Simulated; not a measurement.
# AlH4 (doublet): r2SCAN, PBE0 over a scan of the distance Al1–H5, 6-31G, part 2 of 3

Gaussian basis; 6-31G, all electrons in the functionals.

### Step 12. r2SCAN, 5.540 Å

The input, in.yaml:

```yaml
crystal:
  periodic: [false, false, false]
  atoms:
    - {symbol: Al, position_ang: [-0.123945, 0.111053, -0.127423]}
    - {symbol: H, position_ang: [0.384644, 0.112708, 1.991117]}
    - {symbol: H, position_ang: [-0.381144, 0.102000, 1.961734]}
    - {symbol: H, position_ang: [0.669223, 1.494216, -0.183452]}
    - {symbol: H, position_ang: [2.645147, -4.681689, -0.358408]}
basis:
  gaussian: {orbitals: 6-31G}
magnetization: {spin_polarized: true, initial_magnetization: 1}
hamiltonian: {xc: {name: r2SCAN}}
```

Launch:

```
$ dft run in.yaml --threads 1 --pin off --events-out ev --progress --plain --max-ram 2393MiB
```

Log, cut to the lines that bear on the results:

```text
Functional definition: r2SCAN
  name "r2SCAN"
  cite "Furness, Kaplan, Ning, Perdew & Sun, J. Phys. Chem. Lett. 11, 8208 (2020) doi:10.1021/acs.jpclett.0c02405"
  cite "Furness, Kaplan, Ning, Perdew & Sun, J. Phys. Chem. Lett. 11, 9248 (2020) doi:10.1021/acs.jpclett.0c03077"
  parent r2scan
[...]
266 factors; integrals over basis functions are off by at most 1.1e-3 eV
[...]
mean field -6654.81533659 eV, -244.5599528239 hartree, gradient 1.9e-5 eV, S^2 0.878321; 2 other end points of the search recorded, 0 dependent functions left out
reference -6654.81535376 eV, -244.5599534550 hartree; 9, 8 occupied and 12, 13 virtual orbitals, 266 factors
Total energy: -6654.81535376 eV, -244.5599534550 hartree
```

It took 2.7 s on 1 thread of Arm Neoverse V2, shared host.

From the report: ⟨S²⟩ of the determinant 0.878 (pure doublet: 0.75).

From 1.595 Å: +2.833 eV.

### Step 13. PBE0, 1.290 Å

The input, in.yaml:

```yaml
crystal:
  periodic: [false, false, false]
  atoms:
    - {symbol: Al, position_ang: [-0.054904, -0.008442, -0.133182]}
    - {symbol: H, position_ang: [0.453685, -0.006787, 1.985358]}
    - {symbol: H, position_ang: [-0.312103, -0.017495, 1.955975]}
    - {symbol: H, position_ang: [0.738264, 1.374721, -0.189211]}
    - {symbol: H, position_ang: [0.589884, -1.124442, -0.186967]}
basis:
  gaussian: {orbitals: 6-31G}
magnetization: {spin_polarized: true, initial_magnetization: 1}
hamiltonian: {xc: {name: PBE0}}
output: {forces: true, orbitals: {seedname: orbitals}}
```

The command is unchanged.

Log:

```text
Functional definition: PBE0
  name "PBE0"
  cite "Adamo & Barone, J. Chem. Phys. 110, 6158 (1999) doi:10.1063/1.478522"
  cite "Perdew, Burke & Ernzerhof, Phys. Rev. Lett. 77, 3865 (1996) doi:10.1103/PhysRevLett.77.3865"
  parent pbe
  parameter a = 0.25
  parameter kappa = 0.804
  parameter beta = 0.06672455060314922
  exchange = (1 - a)*pbe_x(kappa = kappa, mu = beta*pi^2/3) + a*exact_x
  correlation = pbe_c(beta = beta)
266 factors; integrals over basis functions are off by at most 1.1e-3 eV
mean field evaluation 1: about -6653.7733 eV, gradient 5.8e0 eV
mean field evaluation 2: about -6654.0495 eV, gradient 1.8e0 eV
mean field evaluation 4: about -6654.0799 eV, gradient 2.6e-1 eV
mean field evaluation 8: about -6654.1389 eV, gradient 2.7e-2 eV
mean field evaluation 16: about -6654.1389 eV, gradient 2.1e-5 eV
mean field -6654.13891415 eV, -244.5350947575 hartree, gradient 2.1e-5 eV, S^2 0.750678; 0 other end points of the search recorded, 0 dependent functions left out
the calculation of the forces begins
reference -6654.13894633 eV, -244.5350959404 hartree; 9, 8 occupied and 12, 13 virtual orbitals, 266 factors
Total energy: -6654.13894633 eV, -244.5350959404 hartree
Atom 0 at    -0.054904    -0.008442    -0.133182 Å, force    -3.951632     6.527638     0.101633 eV/Å
Atom 1 at     0.453685    -0.006787     1.985358 Å, force    -0.140672    -0.001623     0.140243 eV/Å
Atom 2 at    -0.312103    -0.017495     1.955975 Å, force     0.159474     0.003295     0.100160 eV/Å
Atom 3 at     0.738264     1.374721    -0.189211 Å, force     0.088263     0.280124    -0.010821 eV/Å
Atom 4 at     0.589884    -1.124442    -0.186967 Å, force     3.844567    -6.809434    -0.331216 eV/Å
Dipole moment:    -0.039895    -0.105199     0.195146 e Å
```

Run time: 0.69 s. Hardware: 1 thread of Arm Neoverse V2, shared host.

From the report: ⟨S²⟩ of the determinant 0.751 (pure doublet: 0.75).

### Step 14. PBE0, 1.425 Å

The input, in.yaml:

```yaml
crystal:
  periodic: [false, false, false]
  atoms:
    - {symbol: Al, position_ang: [-0.057097, -0.004647, -0.132999]}
    - {symbol: H, position_ang: [0.451492, -0.002992, 1.985541]}
    - {symbol: H, position_ang: [-0.314296, -0.013700, 1.956158]}
    - {symbol: H, position_ang: [0.736071, 1.378516, -0.189028]}
    - {symbol: H, position_ang: [0.655169, -1.237437, -0.192413]}
basis:
  gaussian: {orbitals: 6-31G}
magnetization: {spin_polarized: true, initial_magnetization: 1}
hamiltonian: {xc: {name: PBE0}}
output: {orbitals: {seedname: orbitals}}
```

The command is unchanged.

Log, cut to the lines that bear on the results:

```text
Functional definition: PBE0
  name "PBE0"
  cite "Adamo & Barone, J. Chem. Phys. 110, 6158 (1999) doi:10.1063/1.478522"
  cite "Perdew, Burke & Ernzerhof, Phys. Rev. Lett. 77, 3865 (1996) doi:10.1103/PhysRevLett.77.3865"
  parent pbe
[...]
266 factors; integrals over basis functions are off by at most 1.1e-3 eV
[...]
mean field -6654.87484897 eV, -244.5621398636 hartree, gradient 2.4e-5 eV, S^2 0.750637; 0 other end points of the search recorded, 0 dependent functions left out
reference -6654.87488146 eV, -244.5621410576 hartree; 9, 8 occupied and 12, 13 virtual orbitals, 266 factors
Total energy: -6654.87488146 eV, -244.5621410576 hartree
```

It took 0.6 s on 1 thread of Arm Neoverse V2, shared host.

From the report: ⟨S²⟩ of the determinant 0.751 (pure doublet: 0.75).

### Step 15. PBE0, 1.595 Å

The input, in.yaml:

```yaml
crystal:
  periodic: [false, false, false]
  atoms:
    - {symbol: Al, position_ang: [-0.059867, 0.000147, -0.132768]}
    - {symbol: H, position_ang: [0.448722, 0.001802, 1.985772]}
    - {symbol: H, position_ang: [-0.317066, -0.008906, 1.956389]}
    - {symbol: H, position_ang: [0.733301, 1.383310, -0.188797]}
    - {symbol: H, position_ang: [0.737612, -1.380129, -0.199290]}
basis:
  gaussian: {orbitals: 6-31G}
magnetization: {spin_polarized: true, initial_magnetization: 1}
hamiltonian: {xc: {name: PBE0}}
output: {forces: true, orbitals: {seedname: orbitals}}
```

Same command.

Log:

```text
Functional definition: PBE0
  name "PBE0"
  cite "Adamo & Barone, J. Chem. Phys. 110, 6158 (1999) doi:10.1063/1.478522"
  cite "Perdew, Burke & Ernzerhof, Phys. Rev. Lett. 77, 3865 (1996) doi:10.1103/PhysRevLett.77.3865"
  parent pbe
  parameter a = 0.25
  parameter kappa = 0.804
  parameter beta = 0.06672455060314922
  exchange = (1 - a)*pbe_x(kappa = kappa, mu = beta*pi^2/3) + a*exact_x
  correlation = pbe_c(beta = beta)
266 factors; integrals over basis functions are off by at most 1.1e-3 eV
mean field evaluation 1: about -6654.8126 eV, gradient 5.3e0 eV
mean field evaluation 2: about -6655.0663 eV, gradient 1.9e0 eV
mean field evaluation 4: about -6655.1061 eV, gradient 3.1e-1 eV
mean field evaluation 8: about -6655.1636 eV, gradient 3.1e-2 eV
mean field -6655.16362529 eV, -244.5727521975 hartree, gradient 3.3e-5 eV, S^2 0.750612; 0 other end points of the search recorded, 0 dependent functions left out
the calculation of the forces begins
reference -6655.16365767 eV, -244.5727533875 hartree; 9, 8 occupied and 12, 13 virtual orbitals, 266 factors
Total energy: -6655.16365767 eV, -244.5727533875 hartree
Atom 0 at    -0.059867     0.000147    -0.132768 Å, force    -0.323381    -0.000075    -0.292352 eV/Å
Atom 1 at     0.448722     0.001802     1.985772 Å, force    -0.157394    -0.003707     0.173098 eV/Å
Atom 2 at    -0.317066    -0.008906     1.956389 Å, force     0.194553     0.002678     0.121071 eV/Å
Atom 3 at     0.733301     1.383310    -0.188797 Å, force     0.142697     0.245374    -0.000527 eV/Å
Atom 4 at     0.737612    -1.380129    -0.199290 Å, force     0.143524    -0.244270    -0.001290 eV/Å
Dipole moment:    -0.086593    -0.000617     0.212410 e Å
```

Wall time 0.69 s (1 thread of Arm Neoverse V2, shared host).

From the report: ⟨S²⟩ of the determinant 0.751 (pure doublet: 0.75).

### Step 16. PBE0, 1.728 Å

The input, in.yaml:

```yaml
crystal:
  periodic: [false, false, false]
  atoms:
    - {symbol: Al, position_ang: [-0.062019, 0.003873, -0.132589]}
    - {symbol: H, position_ang: [0.446570, 0.005528, 1.985951]}
    - {symbol: H, position_ang: [-0.319218, -0.005180, 1.956568]}
    - {symbol: H, position_ang: [0.731149, 1.387036, -0.188618]}
    - {symbol: H, position_ang: [0.801697, -1.491048, -0.204636]}
basis:
  gaussian: {orbitals: 6-31G}
magnetization: {spin_polarized: true, initial_magnetization: 1}
hamiltonian: {xc: {name: PBE0}}
output: {forces: true, orbitals: {seedname: orbitals}}
```

The command is unchanged.

Log:

```text
Functional definition: PBE0
  name "PBE0"
  cite "Adamo & Barone, J. Chem. Phys. 110, 6158 (1999) doi:10.1063/1.478522"
  cite "Perdew, Burke & Ernzerhof, Phys. Rev. Lett. 77, 3865 (1996) doi:10.1103/PhysRevLett.77.3865"
  parent pbe
  parameter a = 0.25
  parameter kappa = 0.804
  parameter beta = 0.06672455060314922
  exchange = (1 - a)*pbe_x(kappa = kappa, mu = beta*pi^2/3) + a*exact_x
  correlation = pbe_c(beta = beta)
266 factors; integrals over basis functions are off by at most 1.1e-3 eV
mean field evaluation 1: about -6654.7388 eV, gradient 5.3e0 eV
mean field evaluation 2: about -6654.9960 eV, gradient 2.2e0 eV
mean field evaluation 4: about -6655.0465 eV, gradient 3.4e-1 eV
mean field evaluation 8: about -6655.1032 eV, gradient 3.6e-2 eV
mean field evaluation 16: about -6655.1033 eV, gradient 4.3e-5 eV
mean field -6655.10325740 eV, -244.5705337184 hartree, gradient 4.3e-5 eV, S^2 0.750634; 0 other end points of the search recorded, 0 dependent functions left out
the calculation of the forces begins
reference -6655.10328948 eV, -244.5705348973 hartree; 9, 8 occupied and 12, 13 virtual orbitals, 266 factors
Total energy: -6655.10328948 eV, -244.5705348973 hartree
Atom 0 at    -0.062019     0.003873    -0.132589 Å, force     0.298916    -1.181761    -0.386340 eV/Å
Atom 1 at     0.446570     0.005528     1.985951 Å, force    -0.166603    -0.001901     0.189226 eV/Å
Atom 2 at    -0.319218    -0.005180     1.956568 Å, force     0.212080     0.001539     0.132442 eV/Å
Atom 3 at     0.731149     1.387036    -0.188618 Å, force     0.170270     0.240463     0.005363 eV/Å
Atom 4 at     0.801697    -1.491048    -0.204636 Å, force    -0.514663     0.941660     0.059308 eV/Å
Dipole moment:    -0.111371     0.053256     0.221411 e Å
```

It took 0.75 s on 1 thread of Arm Neoverse V2, shared host.

From the report: ⟨S²⟩ of the determinant 0.751 (pure doublet: 0.75).

From 1.595 Å: +0.060 eV.

### Step 17. PBE0, 1.965 Å

The input, in.yaml:

```yaml
crystal:
  periodic: [false, false, false]
  atoms:
    - {symbol: Al, position_ang: [-0.065869, 0.010536, -0.132268]}
    - {symbol: H, position_ang: [0.442720, 0.012191, 1.986272]}
    - {symbol: H, position_ang: [-0.323068, 0.001483, 1.956889]}
    - {symbol: H, position_ang: [0.727299, 1.393699, -0.188297]}
    - {symbol: H, position_ang: [0.916308, -1.689417, -0.214196]}
basis:
  gaussian: {orbitals: 6-31G}
magnetization: {spin_polarized: true, initial_magnetization: 1}
hamiltonian: {xc: {name: PBE0}}
output: {orbitals: {seedname: orbitals}}
```

The command is unchanged.

Log, cut to the lines that bear on the results:

```text
Functional definition: PBE0
  name "PBE0"
  cite "Adamo & Barone, J. Chem. Phys. 110, 6158 (1999) doi:10.1063/1.478522"
  cite "Perdew, Burke & Ernzerhof, Phys. Rev. Lett. 77, 3865 (1996) doi:10.1103/PhysRevLett.77.3865"
  parent pbe
[...]
266 factors; integrals over basis functions are off by at most 1.1e-3 eV
[...]
mean field -6654.69158198 eV, -244.5554049258 hartree, gradient 1.6e-5 eV, S^2 0.751028; 0 other end points of the search recorded, 0 dependent functions left out
reference -6654.69161304 eV, -244.5554060674 hartree; 9, 8 occupied and 12, 13 virtual orbitals, 266 factors
Total energy: -6654.69161304 eV, -244.5554060674 hartree
```

Wall time 0.66 s (1 thread of Arm Neoverse V2, shared host).

From the report: ⟨S²⟩ of the determinant 0.751 (pure doublet: 0.75).

From 1.595 Å: +0.472 eV.

### Step 18. PBE0, 2.207 Å

The input, in.yaml:

```yaml
crystal:
  periodic: [false, false, false]
  atoms:
    - {symbol: Al, position_ang: [-0.069801, 0.017340, -0.131940]}
    - {symbol: H, position_ang: [0.438788, 0.018995, 1.986600]}
    - {symbol: H, position_ang: [-0.327000, 0.008287, 1.957217]}
    - {symbol: H, position_ang: [0.723367, 1.400503, -0.187969]}
    - {symbol: H, position_ang: [1.033338, -1.891970, -0.223958]}
basis:
  gaussian: {orbitals: 6-31G}
magnetization: {spin_polarized: true, initial_magnetization: 1}
hamiltonian: {xc: {name: PBE0}}
output: {orbitals: {seedname: orbitals}}
```

The command is unchanged.

Log, cut to the lines that bear on the results:

```text
Functional definition: PBE0
  name "PBE0"
  cite "Adamo & Barone, J. Chem. Phys. 110, 6158 (1999) doi:10.1063/1.478522"
  cite "Perdew, Burke & Ernzerhof, Phys. Rev. Lett. 77, 3865 (1996) doi:10.1103/PhysRevLett.77.3865"
  parent pbe
[...]
266 factors; integrals over basis functions are off by at most 1.1e-3 eV
[...]
mean field -6654.12070905 eV, -244.5344257324 hartree, gradient 4.4e-5 eV, S^2 0.754326; 0 other end points of the search recorded, 0 dependent functions left out
reference -6654.12073954 eV, -244.5344268530 hartree; 9, 8 occupied and 12, 13 virtual orbitals, 266 factors
Total energy: -6654.12073954 eV, -244.5344268530 hartree
```

Run time: 0.66 s. Hardware: 1 thread of Arm Neoverse V2, shared host.

From the report: ⟨S²⟩ of the determinant 0.754 (pure doublet: 0.75).

From 1.595 Å: +1.043 eV.

### Step 19. PBE0, 2.579 Å

The input, in.yaml:

```yaml
crystal:
  periodic: [false, false, false]
  atoms:
    - {symbol: Al, position_ang: [-0.075844, 0.027800, -0.131436]}
    - {symbol: H, position_ang: [0.432745, 0.029455, 1.987104]}
    - {symbol: H, position_ang: [-0.333043, 0.018747, 1.957721]}
    - {symbol: H, position_ang: [0.717324, 1.410963, -0.187465]}
    - {symbol: H, position_ang: [1.213234, -2.203334, -0.238964]}
basis:
  gaussian: {orbitals: 6-31G}
magnetization: {spin_polarized: true, initial_magnetization: 1}
hamiltonian: {xc: {name: PBE0}}
output: {orbitals: {seedname: orbitals}}
```

The command is unchanged.

Log, cut to the lines that bear on the results:

```text
Functional definition: PBE0
  name "PBE0"
  cite "Adamo & Barone, J. Chem. Phys. 110, 6158 (1999) doi:10.1063/1.478522"
  cite "Perdew, Burke & Ernzerhof, Phys. Rev. Lett. 77, 3865 (1996) doi:10.1103/PhysRevLett.77.3865"
  parent pbe
[...]
266 factors; integrals over basis functions are off by at most 1.1e-3 eV
[...]
mean field -6653.29979376 eV, -244.5042576520 hartree, gradient 3.8e-5 eV, S^2 0.817252; 2 other end points of the search recorded, 0 dependent functions left out
reference -6653.29982326 eV, -244.5042587361 hartree; 9, 8 occupied and 12, 13 virtual orbitals, 266 factors
Total energy: -6653.29982326 eV, -244.5042587361 hartree
```

Wall time 0.6 s (1 thread of Arm Neoverse V2, shared host).

From the report: ⟨S²⟩ of the determinant 0.817 (pure doublet: 0.75).

From 1.595 Å: +1.864 eV.

### Step 20. PBE0, 2.910 Å

The input, in.yaml:

```yaml
crystal:
  periodic: [false, false, false]
  atoms:
    - {symbol: Al, position_ang: [-0.081221, 0.037106, -0.130987]}
    - {symbol: H, position_ang: [0.427368, 0.038761, 1.987553]}
    - {symbol: H, position_ang: [-0.338420, 0.028053, 1.958170]}
    - {symbol: H, position_ang: [0.711947, 1.420269, -0.187016]}
    - {symbol: H, position_ang: [1.373302, -2.480381, -0.252317]}
basis:
  gaussian: {orbitals: 6-31G}
magnetization: {spin_polarized: true, initial_magnetization: 1}
hamiltonian: {xc: {name: PBE0}}
output: {forces: true, orbitals: {seedname: orbitals}}
```

Launched as before.

Log:

```text
Functional definition: PBE0
  name "PBE0"
  cite "Adamo & Barone, J. Chem. Phys. 110, 6158 (1999) doi:10.1063/1.478522"
  cite "Perdew, Burke & Ernzerhof, Phys. Rev. Lett. 77, 3865 (1996) doi:10.1103/PhysRevLett.77.3865"
  parent pbe
  parameter a = 0.25
  parameter kappa = 0.804
  parameter beta = 0.06672455060314922
  exchange = (1 - a)*pbe_x(kappa = kappa, mu = beta*pi^2/3) + a*exact_x
  correlation = pbe_c(beta = beta)
266 factors; integrals over basis functions are off by at most 1.1e-3 eV
mean field evaluation 1: about -6651.6650 eV, gradient 7.8e0 eV
mean field evaluation 2: about -6650.0585 eV, gradient 1.1e1 eV
mean field evaluation 4: about -6652.7757 eV, gradient 1.1e0 eV
mean field evaluation 8: about -6652.8586 eV, gradient 4.8e-2 eV
mean field evaluation 16: about -6652.8587 eV, gradient 1.0e-4 eV
mean field -6652.85868214 eV, -244.4880470991 hartree, gradient 2.7e-5 eV, S^2 0.902468; 0 other end points of the search recorded, 0 dependent functions left out
the calculation of the forces begins
reference -6652.85871230 eV, -244.4880482075 hartree; 9, 8 occupied and 12, 13 virtual orbitals, 266 factors
Total energy: -6652.85871230 eV, -244.4880482075 hartree
Atom 0 at    -0.081221     0.037106    -0.130987 Å, force    -0.268488    -1.598848    -1.109790 eV/Å
Atom 1 at     0.427368     0.038761     1.987553 Å, force    -0.355526     0.237637     0.504249 eV/Å
Atom 2 at    -0.338420     0.028053     1.958170 Å, force     0.544205    -0.088032     0.341526 eV/Å
Atom 3 at     0.711947     1.420269    -0.187016 Å, force     0.518310     0.659472     0.218854 eV/Å
Atom 4 at     1.373302    -2.480381    -0.252317 Å, force    -0.438500     0.789770     0.045161 eV/Å
Dipole moment:    -0.080799     0.293143     0.325852 e Å
```

Run time: 0.66 s. Hardware: 1 thread of Arm Neoverse V2, shared host.

From the report: ⟨S²⟩ of the determinant 0.902 (pure doublet: 0.75).

From 1.595 Å: +2.305 eV.

### Step 21. PBE0, 3.594 Å

The input, in.yaml:

```yaml
crystal:
  periodic: [false, false, false]
  atoms:
    - {symbol: Al, position_ang: [-0.092332, 0.056338, -0.130060]}
    - {symbol: H, position_ang: [0.416257, 0.057993, 1.988480]}
    - {symbol: H, position_ang: [-0.349531, 0.047285, 1.959097]}
    - {symbol: H, position_ang: [0.700836, 1.439501, -0.186089]}
    - {symbol: H, position_ang: [1.704079, -3.052889, -0.279908]}
basis:
  gaussian: {orbitals: 6-31G}
magnetization: {spin_polarized: true, initial_magnetization: 1}
hamiltonian: {xc: {name: PBE0}}
output: {forces: true, orbitals: {seedname: orbitals}}
```

Launched as before.

Log:

```text
Functional definition: PBE0
  name "PBE0"
  cite "Adamo & Barone, J. Chem. Phys. 110, 6158 (1999) doi:10.1063/1.478522"
  cite "Perdew, Burke & Ernzerhof, Phys. Rev. Lett. 77, 3865 (1996) doi:10.1103/PhysRevLett.77.3865"
  parent pbe
  parameter a = 0.25
  parameter kappa = 0.804
  parameter beta = 0.06672455060314922
  exchange = (1 - a)*pbe_x(kappa = kappa, mu = beta*pi^2/3) + a*exact_x
  correlation = pbe_c(beta = beta)
267 factors; integrals over basis functions are off by at most 1.1e-3 eV
mean field evaluation 1: about -6650.3184 eV, gradient 9.3e0 eV
mean field evaluation 2: about -6643.8680 eV, gradient 1.3e1 eV
mean field evaluation 4: about -6652.2654 eV, gradient 2.0e0 eV
mean field evaluation 8: about -6652.5802 eV, gradient 1.1e-1 eV
mean field evaluation 16: about -6652.5804 eV, gradient 1.1e-3 eV
mean field -6652.58041314 eV, -244.4778209018 hartree, gradient 2.2e-5 eV, S^2 0.828077; 2 other end points of the search recorded, 0 dependent functions left out
the calculation of the forces begins
reference -6652.58044416 eV, -244.4778220418 hartree; 9, 8 occupied and 12, 13 virtual orbitals, 267 factors
Total energy: -6652.58044416 eV, -244.4778220418 hartree
Atom 0 at    -0.092332     0.056338    -0.130060 Å, force    -0.883800    -1.223137    -1.379850 eV/Å
Atom 1 at     0.416257     0.057993     1.988480 Å, force    -0.402056     0.363637     0.646291 eV/Å
Atom 2 at    -0.349531     0.047285     1.959097 Å, force     0.659531    -0.131125     0.400263 eV/Å
Atom 3 at     0.700836     1.439501    -0.186089 Å, force     0.680606     0.891819     0.327333 eV/Å
Atom 4 at     1.704079    -3.052889    -0.279908 Å, force    -0.054280     0.098806     0.005962 eV/Å
Dipole moment:     0.102776     0.131733     0.347371 e Å
```

Run time: 0.78 s. Hardware: 1 thread of Arm Neoverse V2, shared host.

From the report: ⟨S²⟩ of the determinant 0.828 (pure doublet: 0.75).

From 1.595 Å: +2.583 eV.

(Continued in part 3 of 3.)
